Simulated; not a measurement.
# AlPN (quartet): SPW92, PBE, r2SCAN, PBE0, B3LYP over vertical spin and charge gaps and displaced geometries, cc-pVDZ, part 2 of 3

Gaussian basis; cc-pVDZ, all electrons in the functionals.

### Step 17. r2SCAN, displaced geometry v2

Input file in.yaml:

```yaml
crystal:
  periodic: [false, false, false]
  atoms:
    - {symbol: Al, position_ang: [0.088143, 0.254525, 1.248670]}
    - {symbol: P, position_ang: [-0.076732, 0.246608, -1.099469]}
    - {symbol: N, position_ang: [-0.000111, -1.035637, 0.025963]}
basis:
  gaussian: {orbitals: cc-pVDZ}
magnetization: {spin_polarized: true, initial_magnetization: 3}
hamiltonian: {xc: {name: r2SCAN}}
output: {forces: true}
```

The run is started by

```console
$ dft run in.yaml --threads 1 --pin off --events-out ev --progress --plain --max-ram 2393MiB
```

Standard output:

```text
Functional definition: r2SCAN
  name "r2SCAN"
  cite "Furness, Kaplan, Ning, Perdew & Sun, J. Phys. Chem. Lett. 11, 8208 (2020) doi:10.1021/acs.jpclett.0c02405"
  cite "Furness, Kaplan, Ning, Perdew & Sun, J. Phys. Chem. Lett. 11, 9248 (2020) doi:10.1021/acs.jpclett.0c03077"
  parent r2scan
  parameter k0 = 0.174
  parameter k1 = 0.065
  parameter a1 = 4.9479
  exchange = r2scan_x(k0 = k0, k1 = k1, a1 = a1)
  correlation = r2scan_c
510 factors; integrals over basis functions are off by at most 9.6e-4 eV
mean field evaluation 1: about -17359.4861 eV, gradient 4.7e1 eV
mean field evaluation 2: about -17242.4291 eV, gradient 1.1e2 eV
mean field evaluation 4: about -17369.7448 eV, gradient 9.3e0 eV
mean field evaluation 8: about -17370.4415 eV, gradient 1.8e-1 eV
mean field evaluation 16: about -17370.4429 eV, gradient 7.3e-4 eV
mean field evaluation 32: about -17369.9569 eV, gradient 2.4e0 eV
mean field -17370.44287377 eV, -638.3520015019 hartree, gradient 1.5e-5 eV, S^2 3.770836; 1 other end points of the search recorded, 0 dependent functions left out
the calculation of the forces begins
reference -17370.44288587 eV, -638.3520019466 hartree; 19, 16 occupied and 31, 34 virtual orbitals, 510 factors
Total energy: -17370.44288587 eV, -638.3520019466 hartree
Atom 0 at     0.088143     0.254525     1.248670 Å, force     0.040300     0.225421     0.568008 eV/Å
Atom 1 at    -0.076732     0.246608    -1.099469 Å, force    -0.051990     0.451107    -0.752500 eV/Å
Atom 2 at    -0.000111    -1.035637     0.025963 Å, force     0.011690    -0.676528     0.184492 eV/Å
Dipole moment:     0.047399     0.373614     0.665183 e Å
```

It took 6.5 s on 1 thread of Arm Neoverse V1, shared host.

From the report: ⟨S²⟩ of the determinant 3.771 (pure quartet: 3.75).

From charge 0, quartet: -0.023 eV.

### Step 18. PBE0, charge 0, quartet

Input file in.yaml:

```yaml
crystal:
  periodic: [false, false, false]
  atoms:
    - {symbol: Al, position_ang: [0.000000, 0.253448, 1.254324]}
    - {symbol: P, position_ang: [0.000000, 0.237157, -1.105408]}
    - {symbol: N, position_ang: [0.000000, -1.012664, 0.028204]}
basis:
  gaussian: {orbitals: cc-pVDZ}
magnetization: {spin_polarized: true, initial_magnetization: 3}
hamiltonian: {xc: {name: PBE0}}
output: {forces: true, orbitals: {seedname: orbitals}}
```

Same command.

Standard output:

```text
Functional definition: PBE0
  name "PBE0"
  cite "Adamo & Barone, J. Chem. Phys. 110, 6158 (1999) doi:10.1063/1.478522"
  cite "Perdew, Burke & Ernzerhof, Phys. Rev. Lett. 77, 3865 (1996) doi:10.1103/PhysRevLett.77.3865"
  parent pbe
  parameter a = 0.25
  parameter kappa = 0.804
  parameter beta = 0.06672455060314922
  exchange = (1 - a)*pbe_x(kappa = kappa, mu = beta*pi^2/3) + a*exact_x
  correlation = pbe_c(beta = beta)
510 factors; integrals over basis functions are off by at most 9.7e-4 eV
mean field evaluation 1: about -17355.3227 eV, gradient 4.2e1 eV
mean field evaluation 2: about -17267.8590 eV, gradient 1.0e2 eV
mean field evaluation 4: about -17363.8889 eV, gradient 5.1e0 eV
mean field evaluation 8: about -17364.2058 eV, gradient 4.0e-1 eV
mean field evaluation 16: about -17364.2093 eV, gradient 1.2e-3 eV
mean field -17364.20931341 eV, -638.1229223840 hartree, gradient 7.5e-5 eV, S^2 3.767970; 2 other end points of the search recorded, 0 dependent functions left out
the calculation of the forces begins
reference -17364.20933680 eV, -638.1229232437 hartree; 19, 16 occupied and 31, 34 virtual orbitals, 510 factors
Total energy: -17364.20933680 eV, -638.1229232437 hartree
Atom 0 at     0.000000     0.253448     1.254324 Å, force    -0.000000     0.450365     0.743637 eV/Å
Atom 1 at     0.000000     0.237157    -1.105408 Å, force     0.000000     0.724665    -0.968807 eV/Å
Atom 2 at     0.000000    -1.012664     0.028204 Å, force    -0.000000    -1.175029     0.225170 eV/Å
Dipole moment:     0.000000     0.370662     0.670868 e Å
```

Run time: 2.9 s. Hardware: 1 thread of Arm Neoverse V1, shared host.

From the report: ⟨S²⟩ of the determinant 3.768 (pure quartet: 3.75).

Orbitals, density, ELF and potential are computed afterwards from the orbital file.

Frontier orbitals at PBE0/cc-pVDZ (alpha spin), with the share of their density that lies nearest to each atom:

```
orbital  energy (eV)                     lies on
 HOMO-1        -5.95  P2 55 %; Al1 23 %; N3 22 %
   HOMO        -4.71            P2 69 %; N3 29 %
   LUMO        -1.83           Al1 84 %; N3 12 %
```

ELF in a plane through or near 3 of the atoms.

Ten even steps from ' ' (0.00) to '@' (0.99):
```
                                                        
                                                        
                                                        
                      ..::----::..                      
                    ::++**####**==::..                  
                  ..==**%%%%%%##**==::..                
                ..::++####**##%%##**==::..........      
      ..::::::::::--++##++==--##%%**++--------==--::    
    ..--++******++++**%%##==++####--..::==++##%%%%**--  
    ::==**%%%%##==::::++######**..  ..  ::==%%@@@@%%++..
  ..--**%%@@%%**::++**..--++==..==%%**++..::%%@@@@@@##::
  ..--**%%@@%%**--##%%::::**==..++%%##**..::%%@@@@@@%%--
    ::++##%%%%%%==::::::**##**--..::::..--**@@@@@@@@##::
    ..--++##%%%%##++++########**--....--##@@@@@@@@@@++..
      ..::==++****######**********####%%@@@@@@@@%%**::  
        ..::----==++++++++==++++****##%%%%%%%%%%**--    
              ......::::::::::::----==++++++==--..      
                            ........::::::::..          
                                                        
                                                        
```
The map spans 7.6 Å across and 6.9 Å up, centred on the molecule. Atoms in the plane (x, y in Å): Al1 (1.2, -0.4), P2 (-1.2, -0.4), N3 (-0.1, 0.8).

On the surface of density 0.002 e/bohr³ the electrostatic potential runs from -1.38 V near N3 to 2.33 V near Al1.

The spin density lies nearest to P2 41 %; Al1 31 %; N3 28 %.

### Step 19. PBE0, charge 0, doublet

in.yaml, as its differences from that of step 18:

```diff
@@ -8,4 +8,4 @@
   gaussian: {orbitals: cc-pVDZ}
-magnetization: {spin_polarized: true, initial_magnetization: 3}
+magnetization: {spin_polarized: true, initial_magnetization: 1}
 hamiltonian: {xc: {name: PBE0}}
-output: {forces: true, orbitals: {seedname: orbitals}}
+output: {orbitals: {seedname: orbitals}}
```

Launched as before.

Standard output, shortened:

```text
Functional definition: PBE0
  name "PBE0"
  cite "Adamo & Barone, J. Chem. Phys. 110, 6158 (1999) doi:10.1063/1.478522"
  cite "Perdew, Burke & Ernzerhof, Phys. Rev. Lett. 77, 3865 (1996) doi:10.1103/PhysRevLett.77.3865"
  parent pbe
[...]
510 factors; integrals over basis functions are off by at most 9.7e-4 eV
[...]
mean field -17365.17970266 eV, -638.1585835312 hartree, gradient 1.2e-5 eV, S^2 0.760325; 6 other end points of the search recorded, 0 dependent functions left out
reference -17365.17972436 eV, -638.1585843287 hartree; 18, 17 occupied and 32, 33 virtual orbitals, 510 factors
Total energy: -17365.17972436 eV, -638.1585843287 hartree
```

It took 3.8 s on 1 thread of Arm Neoverse V1, shared host.

From the report: ⟨S²⟩ of the determinant 0.760 (pure doublet: 0.75).

From charge 0, quartet: -0.970 eV.

### Step 20. PBE0, charge 0, sextet

in.yaml, as its differences from that of step 19:

```diff
@@ -8,4 +8,4 @@
   gaussian: {orbitals: cc-pVDZ}
-magnetization: {spin_polarized: true, initial_magnetization: 1}
+magnetization: {spin_polarized: true, initial_magnetization: 5}
 hamiltonian: {xc: {name: PBE0}}
-output: {orbitals: {seedname: orbitals}}
+output: {forces: true, orbitals: {seedname: orbitals}}
```

Same command.

Standard output:

```text
Functional definition: PBE0
  name "PBE0"
  cite "Adamo & Barone, J. Chem. Phys. 110, 6158 (1999) doi:10.1063/1.478522"
  cite "Perdew, Burke & Ernzerhof, Phys. Rev. Lett. 77, 3865 (1996) doi:10.1103/PhysRevLett.77.3865"
  parent pbe
  parameter a = 0.25
  parameter kappa = 0.804
  parameter beta = 0.06672455060314922
  exchange = (1 - a)*pbe_x(kappa = kappa, mu = beta*pi^2/3) + a*exact_x
  correlation = pbe_c(beta = beta)
510 factors; integrals over basis functions are off by at most 9.7e-4 eV
mean field evaluation 1: about -17355.0465 eV, gradient 3.0e1 eV
mean field evaluation 2: about -17335.2274 eV, gradient 6.5e1 eV
mean field evaluation 4: about -17359.4451 eV, gradient 2.9e0 eV
mean field evaluation 8: about -17359.6159 eV, gradient 2.2e-1 eV
mean field evaluation 16: about -17359.6185 eV, gradient 1.4e-3 eV
mean field evaluation 32: about -17360.1015 eV, gradient 6.4e-3 eV
mean field -17360.10146939 eV, -637.9719619008 hartree, gradient 2.5e-6 eV, S^2 8.761208; 4 other end points of the search recorded, 0 dependent functions left out
the calculation of the forces begins
reference -17360.10149418 eV, -637.9719628115 hartree; 20, 15 occupied and 30, 35 virtual orbitals, 510 factors
Total energy: -17360.10149418 eV, -637.9719628115 hartree
Atom 0 at     0.000000     0.253448     1.254324 Å, force    -0.000000     2.883723     4.557380 eV/Å
Atom 1 at     0.000000     0.237157    -1.105408 Å, force     0.000000     2.165436    -3.751839 eV/Å
Atom 2 at     0.000000    -1.012664     0.028204 Å, force     0.000000    -5.049159    -0.805541 eV/Å
Dipole moment:     0.000000     0.081809    -0.074194 e Å
```

Run time: 5.5 s. Hardware: 1 thread of Arm Neoverse V1, shared host.

From the report: ⟨S²⟩ of the determinant 8.761 (pure sextet: 8.75).

From charge 0, quartet: +4.108 eV.

### Step 21. PBE0, charge 1, triplet

in.yaml, as its differences from that of step 20:

```diff
@@ -8,4 +8,5 @@
   gaussian: {orbitals: cc-pVDZ}
-magnetization: {spin_polarized: true, initial_magnetization: 5}
+total_charge: 1
+magnetization: {spin_polarized: true, initial_magnetization: 2}
 hamiltonian: {xc: {name: PBE0}}
-output: {forces: true, orbitals: {seedname: orbitals}}
+output: {orbitals: {seedname: orbitals}}
```

Same command.

Standard output, shortened:

```text
Functional definition: PBE0
  name "PBE0"
  cite "Adamo & Barone, J. Chem. Phys. 110, 6158 (1999) doi:10.1063/1.478522"
  cite "Perdew, Burke & Ernzerhof, Phys. Rev. Lett. 77, 3865 (1996) doi:10.1103/PhysRevLett.77.3865"
  parent pbe
[...]
510 factors; integrals over basis functions are off by at most 9.7e-4 eV
[...]
mean field -17357.28648874 eV, -637.8685132698 hartree, gradient 3.8e-5 eV, S^2 2.008130; 3 other end points of the search recorded, 0 dependent functions left out
reference -17357.28651315 eV, -637.8685141670 hartree; 18, 16 occupied and 32, 34 virtual orbitals, 510 factors
Total energy: -17357.28651315 eV, -637.8685141670 hartree
```

Run time: 4.3 s. Hardware: 1 thread of Arm Neoverse V1, shared host.

From the report: ⟨S²⟩ of the determinant 2.008 (pure triplet: 2.00).

From charge 0, quartet: +6.923 eV.

### Step 22. PBE0, charge 1, quintet

in.yaml, as its differences from that of step 21:

```diff
@@ -9,4 +9,4 @@
 total_charge: 1
-magnetization: {spin_polarized: true, initial_magnetization: 2}
+magnetization: {spin_polarized: true, initial_magnetization: 4}
 hamiltonian: {xc: {name: PBE0}}
-output: {orbitals: {seedname: orbitals}}
+output: {forces: true, orbitals: {seedname: orbitals}}
```

Launched as before.

Standard output:

```text
Functional definition: PBE0
  name "PBE0"
  cite "Adamo & Barone, J. Chem. Phys. 110, 6158 (1999) doi:10.1063/1.478522"
  cite "Perdew, Burke & Ernzerhof, Phys. Rev. Lett. 77, 3865 (1996) doi:10.1103/PhysRevLett.77.3865"
  parent pbe
  parameter a = 0.25
  parameter kappa = 0.804
  parameter beta = 0.06672455060314922
  exchange = (1 - a)*pbe_x(kappa = kappa, mu = beta*pi^2/3) + a*exact_x
  correlation = pbe_c(beta = beta)
510 factors; integrals over basis functions are off by at most 9.7e-4 eV
mean field evaluation 1: about -17335.2090 eV, gradient 6.2e1 eV
mean field evaluation 2: about -17229.1127 eV, gradient 1.1e2 eV
mean field evaluation 4: about -17353.4640 eV, gradient 9.1e0 eV
mean field evaluation 8: about -17354.0629 eV, gradient 2.2e-1 eV
mean field evaluation 16: about -17354.1575 eV, gradient 1.1e-3 eV
mean field evaluation 32: about -17354.1568 eV, gradient 5.0e-2 eV
mean field -17354.15951368 eV, -637.7535990559 hartree, gradient 1.4e-8 eV, S^2 6.012451; 2 other end points of the search recorded, 0 dependent functions left out
the calculation of the forces begins
reference -17354.15953938 eV, -637.7536000006 hartree; 19, 15 occupied and 31, 35 virtual orbitals, 510 factors
Total energy: -17354.15953938 eV, -637.7536000006 hartree
Atom 0 at     0.000000     0.253448     1.254324 Å, force    -0.000000     2.143874     3.392325 eV/Å
Atom 1 at     0.000000     0.237157    -1.105408 Å, force     0.000000     3.116136    -4.159720 eV/Å
Atom 2 at     0.000000    -1.012664     0.028204 Å, force    -0.000000    -5.260010     0.767395 eV/Å
Dipole moment:     0.000000     0.337385     0.774894 e Å
```

Run time: 8.5 s. Hardware: 1 thread of Arm Neoverse V1, shared host.

From the report: ⟨S²⟩ of the determinant 6.012 (pure quintet: 6.00).

From charge 0, quartet: +10.050 eV.

### Step 23. PBE0, displaced geometry v1

Input file in.yaml:

```yaml
crystal:
  periodic: [false, false, false]
  atoms:
    - {symbol: Al, position_ang: [-0.008815, 0.251994, 1.269590]}
    - {symbol: P, position_ang: [-0.009648, 0.219561, -1.101295]}
    - {symbol: N, position_ang: [0.038316, -0.970950, -0.010297]}
basis:
  gaussian: {orbitals: cc-pVDZ}
magnetization: {spin_polarized: true, initial_magnetization: 3}
hamiltonian: {xc: {name: PBE0}}
output: {orbitals: {seedname: orbitals}}
```

The command is unchanged.

Standard output, shortened:

```text
Functional definition: PBE0
  name "PBE0"
  cite "Adamo & Barone, J. Chem. Phys. 110, 6158 (1999) doi:10.1063/1.478522"
  cite "Perdew, Burke & Ernzerhof, Phys. Rev. Lett. 77, 3865 (1996) doi:10.1103/PhysRevLett.77.3865"
  parent pbe
[...]
510 factors; integrals over basis functions are off by at most 1.0e-3 eV
[...]
mean field -17364.07163022 eV, -638.1178626202 hartree, gradient 4.1e-5 eV, S^2 3.763215; 2 other end points of the search recorded, 0 dependent functions left out
reference -17364.07165384 eV, -638.1178634881 hartree; 19, 16 occupied and 31, 34 virtual orbitals, 510 factors
Total energy: -17364.07165384 eV, -638.1178634881 hartree
```

Run time: 2.6 s. Hardware: 1 thread of Arm Neoverse V1, shared host.

From the report: ⟨S²⟩ of the determinant 3.763 (pure quartet: 3.75).

From charge 0, quartet: +0.138 eV.

### Step 24. PBE0, displaced geometry v2

Input file in.yaml:

```yaml
crystal:
  periodic: [false, false, false]
  atoms:
    - {symbol: Al, position_ang: [0.088143, 0.254525, 1.248670]}
    - {symbol: P, position_ang: [-0.076732, 0.246608, -1.099469]}
    - {symbol: N, position_ang: [-0.000111, -1.035637, 0.025963]}
basis:
  gaussian: {orbitals: cc-pVDZ}
magnetization: {spin_polarized: true, initial_magnetization: 3}
hamiltonian: {xc: {name: PBE0}}
output: {forces: true, orbitals: {seedname: orbitals}}
```

Same command.

Standard output:

```text
Functional definition: PBE0
  name "PBE0"
  cite "Adamo & Barone, J. Chem. Phys. 110, 6158 (1999) doi:10.1063/1.478522"
  cite "Perdew, Burke & Ernzerhof, Phys. Rev. Lett. 77, 3865 (1996) doi:10.1103/PhysRevLett.77.3865"
  parent pbe
  parameter a = 0.25
  parameter kappa = 0.804
  parameter beta = 0.06672455060314922
  exchange = (1 - a)*pbe_x(kappa = kappa, mu = beta*pi^2/3) + a*exact_x
  correlation = pbe_c(beta = beta)
510 factors; integrals over basis functions are off by at most 9.6e-4 eV
mean field evaluation 1: about -17355.4605 eV, gradient 4.2e1 eV
mean field evaluation 2: about -17268.0153 eV, gradient 1.0e2 eV
mean field evaluation 4: about -17363.9223 eV, gradient 4.9e0 eV
mean field evaluation 8: about -17364.2268 eV, gradient 4.1e-1 eV
mean field evaluation 16: about -17364.2306 eV, gradient 1.1e-3 eV
mean field -17364.23059880 eV, -638.1237046075 hartree, gradient 6.9e-5 eV, S^2 3.770159; 0 other end points of the search recorded, 0 dependent functions left out
the calculation of the forces begins
reference -17364.23062212 eV, -638.1237054645 hartree; 19, 16 occupied and 31, 34 virtual orbitals, 510 factors
Total energy: -17364.23062212 eV, -638.1237054645 hartree
Atom 0 at     0.088143     0.254525     1.248670 Å, force     0.038772     0.233965     0.546020 eV/Å
Atom 1 at    -0.076732     0.246608    -1.099469 Å, force    -0.045184     0.372769    -0.653486 eV/Å
Atom 2 at    -0.000111    -1.035637     0.025963 Å, force     0.006412    -0.606734     0.107466 eV/Å
Dipole moment:     0.046833     0.375668     0.657064 e Å
```

Run time: 2.6 s. Hardware: 1 thread of Arm Neoverse V1, shared host.

From the report: ⟨S²⟩ of the determinant 3.770 (pure quartet: 3.75).

From charge 0, quartet: -0.021 eV.

### Step 25. B3LYP, charge 0, quartet

Input file in.yaml:

```yaml
crystal:
  periodic: [false, false, false]
  atoms:
    - {symbol: Al, position_ang: [0.000000, 0.253448, 1.254324]}
    - {symbol: P, position_ang: [0.000000, 0.237157, -1.105408]}
    - {symbol: N, position_ang: [0.000000, -1.012664, 0.028204]}
basis:
  gaussian: {orbitals: cc-pVDZ}
magnetization: {spin_polarized: true, initial_magnetization: 3}
hamiltonian: {xc: {name: B3LYP}}
```

Same command.

Standard output, shortened:

```text
Functional definition: B3LYP
  name "B3LYP"
  cite "Stephens, Devlin, Chabalowski & Frisch, J. Phys. Chem. 98, 11623 (1994) doi:10.1021/j100096a001"
  cite "Becke, Phys. Rev. A 38, 3098 (1988) doi:10.1103/PhysRevA.38.3098"
  cite "Lee, Yang & Parr, Phys. Rev. B 37, 785 (1988) doi:10.1103/PhysRevB.37.785"
  cite "Vosko, Wilk & Nusair, Can. J. Phys. 58, 1200 (1980) doi:10.1139/p80-159"
[...]
510 factors; integrals over basis functions are off by at most 9.7e-4 eV
[...]
mean field -17373.36363817 eV, -638.4593376141 hartree, gradient 1.5e-5 eV, S^2 3.766086; 0 other end points of the search recorded, 0 dependent functions left out
reference -17373.36383218 eV, -638.4593447437 hartree; 19, 16 occupied and 31, 34 virtual orbitals, 510 factors
Total energy: -17373.36383218 eV, -638.4593447437 hartree
```

It took 2.1 s on 1 thread of Arm Neoverse V1, shared host.

From the report: ⟨S²⟩ of the determinant 3.766 (pure quartet: 3.75).

### Step 26. B3LYP, charge 0, doublet

in.yaml, as its differences from that of step 25:

```diff
@@ -8,3 +8,3 @@
   gaussian: {orbitals: cc-pVDZ}
-magnetization: {spin_polarized: true, initial_magnetization: 3}
+magnetization: {spin_polarized: true, initial_magnetization: 1}
 hamiltonian: {xc: {name: B3LYP}}
```

The command is unchanged.

Standard output, shortened:

```text
Functional definition: B3LYP
  name "B3LYP"
  cite "Stephens, Devlin, Chabalowski & Frisch, J. Phys. Chem. 98, 11623 (1994) doi:10.1021/j100096a001"
  cite "Becke, Phys. Rev. A 38, 3098 (1988) doi:10.1103/PhysRevA.38.3098"
  cite "Lee, Yang & Parr, Phys. Rev. B 37, 785 (1988) doi:10.1103/PhysRevB.37.785"
  cite "Vosko, Wilk & Nusair, Can. J. Phys. 58, 1200 (1980) doi:10.1139/p80-159"
[...]
510 factors; integrals over basis functions are off by at most 9.7e-4 eV
[...]
mean field -17374.51987459 eV, -638.5018285188 hartree, gradient 1.4e-5 eV, S^2 0.756117; 4 other end points of the search recorded, 0 dependent functions left out
reference -17374.52006711 eV, -638.5018355934 hartree; 18, 17 occupied and 32, 33 virtual orbitals, 510 factors
Total energy: -17374.52006711 eV, -638.5018355934 hartree
```

Wall time 3.1 s (1 thread of Arm Neoverse V1, shared host).

From the report: ⟨S²⟩ of the determinant 0.756 (pure doublet: 0.75).

From charge 0, quartet: -1.156 eV.

### Step 27. B3LYP, charge 0, sextet

in.yaml, as its differences from that of step 26:

```diff
@@ -8,3 +8,3 @@
   gaussian: {orbitals: cc-pVDZ}
-magnetization: {spin_polarized: true, initial_magnetization: 1}
+magnetization: {spin_polarized: true, initial_magnetization: 5}
 hamiltonian: {xc: {name: B3LYP}}
```

The command is unchanged.

Standard output, shortened:

```text
Functional definition: B3LYP
  name "B3LYP"
  cite "Stephens, Devlin, Chabalowski & Frisch, J. Phys. Chem. 98, 11623 (1994) doi:10.1021/j100096a001"
  cite "Becke, Phys. Rev. A 38, 3098 (1988) doi:10.1103/PhysRevA.38.3098"
  cite "Lee, Yang & Parr, Phys. Rev. B 37, 785 (1988) doi:10.1103/PhysRevB.37.785"
  cite "Vosko, Wilk & Nusair, Can. J. Phys. 58, 1200 (1980) doi:10.1139/p80-159"
[...]
510 factors; integrals over basis functions are off by at most 9.7e-4 eV
[...]
mean field -17369.03036537 eV, -638.3000927759 hartree, gradient 1.4e-5 eV, S^2 8.759195; 3 other end points of the search recorded, 0 dependent functions left out
reference -17369.03055764 eV, -638.3000998416 hartree; 20, 15 occupied and 30, 35 virtual orbitals, 510 factors
Total energy: -17369.03055764 eV, -638.3000998416 hartree
```

Run time: 4.9 s. Hardware: 1 thread of Arm Neoverse V1, shared host.

From the report: ⟨S²⟩ of the determinant 8.759 (pure sextet: 8.75).

From charge 0, quartet: +4.333 eV.

### Step 28. B3LYP, charge 1, triplet

in.yaml, as its differences from that of step 27:

```diff
@@ -8,3 +8,4 @@
   gaussian: {orbitals: cc-pVDZ}
-magnetization: {spin_polarized: true, initial_magnetization: 5}
+total_charge: 1
+magnetization: {spin_polarized: true, initial_magnetization: 2}
 hamiltonian: {xc: {name: B3LYP}}
```

Same command.

Standard output, shortened:

```text
Functional definition: B3LYP
  name "B3LYP"
  cite "Stephens, Devlin, Chabalowski & Frisch, J. Phys. Chem. 98, 11623 (1994) doi:10.1021/j100096a001"
  cite "Becke, Phys. Rev. A 38, 3098 (1988) doi:10.1103/PhysRevA.38.3098"
  cite "Lee, Yang & Parr, Phys. Rev. B 37, 785 (1988) doi:10.1103/PhysRevB.37.785"
  cite "Vosko, Wilk & Nusair, Can. J. Phys. 58, 1200 (1980) doi:10.1139/p80-159"
[...]
510 factors; integrals over basis functions are off by at most 9.7e-4 eV
[...]
mean field -17366.53374608 eV, -638.2083437090 hartree, gradient 4.0e-5 eV, S^2 2.006905; 3 other end points of the search recorded, 0 dependent functions left out
reference -17366.53394038 eV, -638.2083508496 hartree; 18, 16 occupied and 32, 34 virtual orbitals, 510 factors
Total energy: -17366.53394038 eV, -638.2083508496 hartree
```

Run time: 4.2 s. Hardware: 1 thread of Arm Neoverse V1, shared host.

From the report: ⟨S²⟩ of the determinant 2.007 (pure triplet: 2.00).

From charge 0, quartet: +6.830 eV.

[end of part 2 of 3]
